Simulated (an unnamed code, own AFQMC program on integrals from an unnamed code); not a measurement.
# SiH2O (triplet): AFQMC on the coupled-cluster ladder at distance O1–H3 along a hydrogen transfer = 1.300 Å, cc-pVTZ, part 2 of 2

unnamed code, Gaussian basis, and an in-house AFQMC program on its integrals; all values are calculated; cc-pVTZ, frozen cores. Earlier steps stand in the parts before.

## (9) CCSDT(Q) on UHF

Contents of in.yaml:

```yaml
crystal:
  periodic: [false, false, false]
  atoms:
    - {symbol: O, position_ang: [-0.947673, -0.231644, 0.000000]}
    - {symbol: H, position_ang: [-1.196982, 0.694932, 0.000000]}
    - {symbol: H, position_ang: [0.352327, -0.231644, 0.000000]}
    - {symbol: Si, position_ang: [1.792327, -0.231644, 0.000000]}
basis:
  gaussian: {orbitals: cc-pVTZ}
magnetization: {spin_polarized: true, initial_magnetization: 2}
correlation: {method: ccsdt_q, electrons: outside_noble_gas}
```

The run is started by

```bash
> dft run in.yaml --threads 1 --pin off --events-out ev --progress --plain --max-ram 16896MiB --backend cuda --devices 0, --max-vram 18GiB
```

The program printed (excerpt; [...] marks lines left out):

```text
Functional definition: HF
  name "HF"
  cite "Fock, Z. Phys. 61, 126 (1930) doi:10.1007/BF01340294"
  parent pbe
[...]
1132 factors; integrals over basis functions are off by at most 2.2e-7 eV
[...]
mean field -9927.35546686 eV, -364.8235844040 hartree, gradient 3.1e-6 eV, S^2 2.050984; 32 other end points of the search recorded, 0 dependent functions left out
determinant -9927.35546686 eV, -364.8235844040 hartree, with singles and doubles -9937.08658187 eV, -365.1811962846 hartree
determinant -9927.35542687 eV, -364.8235829342 hartree, with singles and doubles -9937.08906824 eV, -365.1812876571 hartree
determinant -9927.31187312 eV, -364.8219823636 hartree, with singles and doubles -9937.00170766 eV, -365.1780772147 hartree
determinant -9926.87219829 eV, -364.8058246114 hartree, with singles and doubles -9936.24943621 eV, -365.1504317489 hartree
[...]
determinant -9927.35542687 eV, -364.8235829342 hartree, with singles and doubles -9937.01041476 eV, -365.1783971949 hartree
determinant -9927.31187312 eV, -364.8219823636 hartree, with singles and doubles -9936.93365913 eV, -365.1755764776 hartree
determinant -9926.29284274 eV, -364.7845336877 hartree, with singles and doubles -9936.91244157 eV, -365.1747967467 hartree
6 core orbitals not correlated: weight in the atoms' cores, before any rotation towards them, 1.000 or more for the frozen orbitals, at most 0.000 for the correlated occupied ones
reference -9927.35542687 eV, -364.8235829342 hartree; 7, 5 occupied and 79, 81 virtual orbitals, 1132 factors
second order -8.77140456 eV of doubles, -0.00000000 eV of singles
cycle   1  -9.16518227 eV  change   -3.9e-1 eV  update   1.0e-1
[...]
cycle  24  -10.06197924 eV  change   -4.2e-7 eV  update   1.4e-6
perturbative correction -0.02655048 eV, -0.0009757122 hartree
Total energy: -9937.44395659 eV, -365.1943295631 hartree
```

It took 69 s on 1 × NVIDIA H100 80GB HBM3 with 1 thread of AMD EPYC 7R13 (Zen 3), shared host; peak host memory 1.9 GiB.

From the report: ⟨S²⟩ of the determinant 2.044 (pure triplet: 2.00); correlation -10.0885 eV; T1 0.041; largest double amplitude 0.06.

## (10) CCSD(T) on UHF

Edit in.yaml of step 9 so:

```diff
@@ -8,4 +8,4 @@
 basis:
-  gaussian: {orbitals: cc-pVTZ}
+  gaussian: {orbitals: def2-TZVPP}
 magnetization: {spin_polarized: true, initial_magnetization: 2}
-correlation: {method: ccsdt_q, electrons: outside_noble_gas}
+correlation: {method: ccsd_t, electrons: outside_noble_gas}
```

Launched as before.

The program printed (excerpt; [...] marks lines left out):

```text
Functional definition: HF
  name "HF"
  cite "Fock, Z. Phys. 61, 126 (1930) doi:10.1007/BF01340294"
  parent pbe
[...]
609 factors; integrals over basis functions are off by at most 1.7e-3 eV
[...]
mean field -9927.35425181 eV, -364.8235397518 hartree, gradient 3.3e-8 eV, S^2 2.050601; 33 other end points of the search recorded, 0 dependent functions left out
determinant -9927.35425181 eV, -364.8235397518 hartree, with singles and doubles -9937.09185640 eV, -365.1813901200 hartree
determinant -9927.35422178 eV, -364.8235386481 hartree, with singles and doubles -9937.09406446 eV, -365.1814712646 hartree
determinant -9927.31054346 eV, -364.8219334994 hartree, with singles and doubles -9937.00568116 eV, -365.1782232382 hartree
determinant -9926.85923681 eV, -364.8053482857 hartree, with singles and doubles -9936.22062646 eV, -365.1493730100 hartree
[...]
determinant -9927.35425181 eV, -364.8235397518 hartree, with singles and doubles -9937.01375467 eV, -365.1785199343 hartree
determinant -9927.35422178 eV, -364.8235386481 hartree, with singles and doubles -9937.01414207 eV, -365.1785341711 hartree
determinant -9927.31054346 eV, -364.8219334994 hartree, with singles and doubles -9936.93795686 eV, -365.1757344163 hartree
determinant -9926.28541709 eV, -364.7842608002 hartree, with singles and doubles -9936.91467404 eV, -365.1748787883 hartree
6 core orbitals not correlated: weight in the atoms' cores, before any rotation towards them, 1.000 or more for the frozen orbitals, at most 0.000 for the correlated occupied ones
reference -9927.35422178 eV, -364.8235386481 hartree; 7, 5 occupied and 88, 90 virtual orbitals, 609 factors
second order -8.77007114 eV of doubles, -0.00000000 eV of singles
cycle   1  -9.65992246 eV  change   -2.2e-6 eV  update   3.0e-6
perturbative correction -0.36676968 eV, -0.0134785370 hartree
Total energy: -9937.38091392 eV, -365.1920127879 hartree
```

Wall time 67 s (1 × NVIDIA H100 80GB HBM3 with 1 thread of AMD EPYC 7R13 (Zen 3), shared host); peak host memory 1.9 GiB.

From the report: ⟨S²⟩ of the determinant 2.044 (pure triplet: 2.00); correlation -10.0267 eV; T1 0.037; largest double amplitude 0.06.

## (11) CCSD(T) on UHF

Edit in.yaml of step 10 so:

```diff
@@ -8,3 +8,3 @@
 basis:
-  gaussian: {orbitals: def2-TZVPP}
+  gaussian: {orbitals: "def2-QZVPP.json"}
 magnetization: {spin_polarized: true, initial_magnetization: 2}
```

Launched as before.

The program printed (excerpt; [...] marks lines left out):

```text
Functional definition: HF
  name "HF"
  cite "Fock, Z. Phys. 61, 126 (1930) doi:10.1007/BF01340294"
  parent pbe
[...]
1135 factors; integrals over basis functions are off by at most 9.5e-4 eV
[...]
mean field -9927.69219528 eV, -364.8359589449 hartree, gradient 4.4e-9 eV, S^2 2.048321; 35 other end points of the search recorded, 0 dependent functions left out
determinant -9927.69219528 eV, -364.8359589449 hartree, with singles and doubles -9938.13662980 eV, -365.2197848341 hartree
determinant -9927.69218887 eV, -364.8359587096 hartree, with singles and doubles -9938.13671265 eV, -365.2197878789 hartree
determinant -9927.64935888 eV, -364.8343847362 hartree, with singles and doubles -9938.04836090 eV, -365.2165410118 hartree
determinant -9927.18457897 eV, -364.8173043896 hartree, with singles and doubles -9937.20530465 eV, -365.1855592661 hartree
[...]
determinant -9927.69219528 eV, -364.8359589449 hartree, with singles and doubles -9937.94630039 eV, -365.2127903573 hartree
determinant -9927.69218887 eV, -364.8359587096 hartree, with singles and doubles -9937.94648928 eV, -365.2127972989 hartree
determinant -9927.64935888 eV, -364.8343847362 hartree, with singles and doubles -9937.87161451 eV, -365.2100457021 hartree
determinant -9926.61998151 eV, -364.7965558157 hartree, with singles and doubles -9937.84438847 eV, -365.2090451634 hartree
6 core orbitals not correlated: weight in the atoms' cores, before any rotation towards them, 1.000 or more for the frozen orbitals, at most 0.000 for the correlated occupied ones
reference -9927.69218887 eV, -364.8359587096 hartree; 7, 5 occupied and 174, 176 virtual orbitals, 1135 factors
second order -9.48176395 eV of doubles, -0.00000000 eV of singles
cycle   1  -10.25430357 eV  change   -3.2e-6 eV  update   3.4e-6
perturbative correction -0.42579310 eV, -0.0156476077 hartree
Total energy: -9938.37228554 eV, -365.2284450228 hartree
```

Wall time 98 s (1 × NVIDIA H100 80GB HBM3 with 1 thread of AMD EPYC 7R13 (Zen 3), shared host); peak host memory 1.9 GiB.

From the report: ⟨S²⟩ of the determinant 2.045 (pure triplet: 2.00); correlation -10.6801 eV; T1 0.039; largest double amplitude 0.05.

## (12) Phaseless AFQMC, CISD trial on UHF

It reads the integrals that the CCSD(T) run on this determinant wrote.

The run is started by

```bash
> afqmc ham --method phaseless --trial cisd --walkers 1600 --populations 20 --least-time 60 --time-step 0.005 --steps-per-block 50 --equilibration-blocks 28 --max-blocks 4000 --target-error 0.00021 --factor-cut 1e-05 --start spin_pure --seed 6255 --release-times 0.24,0.51,0.99,1.62,2.4 --release-step 0.03 --release-every 3 --taylor-order 6
```

The program printed:

```text
orbitals 86  electrons 7 5  factors 541 of 550
reference energy -364.82358196 Eh
CCSD correlation -0.35481451 Eh in 17 cycles, weight of the determinant in the CISD state 0.8409
energy of the start -365.176239 Eh
 block  time / (1/Eh)  mean weight  energy / Eh
     1     0.250  0.9994  -365.175242
     2     0.500  0.9997  -365.180103
     3     0.750  0.9998  -365.183637
     4     1.000  0.9996  -365.185688
     5     1.250  0.9998  -365.186759
     6     1.500  0.9998  -365.189566
     7     1.750  0.9999  -365.189161
     8     2.000  1.0009  -365.188256
     9     2.250  0.9996  -365.190879
    10     2.500  1.0009  -365.191471
    13     3.250  0.9994  -365.192870
    16     4.000  0.9996  -365.191683
    19     4.750  0.9997  -365.192906
    22     5.500  1.0000  -365.191711
    25     6.250  1.0002  -365.192217
    28     7.000  0.9997  -365.192435
    31     7.750  0.9994  -365.193087
    34     8.500  1.0009  -365.193727
    37     9.250  0.9999  -365.193603
    40    10.000  1.0000  -365.192241
    43    10.750  0.9998  -365.192385
    46    11.500  0.9998  -365.191153
    49    12.250  0.9996  -365.193223
    52    13.000  0.9991  -365.192671
    55    13.750  1.0001  -365.195017
    58    14.500  0.9999  -365.193476
    61    15.250  1.0000  -365.193842
    64    16.000  0.9999  -365.191817
    67    16.750  1.0002  -365.192774
    70    17.500  0.9991  -365.192479
    73    18.250  1.0003  -365.193144
    76    19.000  1.0003  -365.191992
    79    19.750  1.0009  -365.192047
    82    20.500  0.9991  -365.191037
    85    21.250  0.9984  -365.192550
    88    22.000  0.9999  -365.193855
    91    22.750  1.0005  -365.192765
    94    23.500  1.0003  -365.193638
    97    24.250  0.9998  -365.192511
   100    25.000  0.9999  -365.192984
   103    25.750  0.9992  -365.194446
   106    26.500  1.0002  -365.192866
   109    27.250  1.0004  -365.191220
   112    28.000  1.0003  -365.191151
   115    28.750  0.9994  -365.192145
   118    29.500  0.9993  -365.192386
   121    30.250  0.9997  -365.194495
   124    31.000  1.0000  -365.193918
error from the spread of 20 populations
released: time / (1/Eh)  energy / Eh  error  mean overlap
  0.24  -365.193306  0.000264  0.9910
  0.51  -365.193303  0.000270  0.9922
  0.99  -365.194085  0.000233  0.9816
  1.62  -365.194504  0.000362  0.9709
  2.40  -365.194053  0.000772  0.9597
energy -365.192889 +/- 0.000260 Eh
```

Energy -9937.4048 ± 0.0071 eV. Caveats: constraint bias not in the error.

## (13) All levels side by side

On the UHF determinant, counted from CCSDT(Q) (a yardstick, not exact):

```tsv
level	energy (eV)	from CCSDT(Q) (kJ/mol)	statistical error (kJ/mol)
HF	-9927.3554	+973.4	
MP2	-9936.1268	+127.1	
CCSD	-9937.0104	+41.8	
CCSD(T)	-9937.3748	+6.7	
CCSDT(Q)	-9937.4440	0.0	
Phaseless AFQMC, CISD trial, step 0.005, 1600 walkers	-9937.4048	+3.8	0.7
```

The functionals' totals stand on their own zeros and serve differences with other points: PBE -9947.109 eV; r2SCAN -9951.429 eV; PBE0 -9947.578 eV; B3LYP -9953.850 eV; wB97M-V -9951.661 eV; B2PLYP -9948.469 eV.

## (14) Summary of results

What follows sums up all 2 parts.

```
                                        quantity              value
                    CCSD(T) on UHF from CCSDT(Q)        +6.7 kJ/mol
Phaseless AFQMC, CISD trial on UHF from CCSDT(Q)  +3.8 ± 0.7 kJ/mol
```

**Reading.** On UHF the phaseless walk with the CISD trial lies +3.8 kJ/mol from CCSDT(Q), 6 times its error bar. Error bars are statistical and leave out the constraint, the time step and what remains of the start.
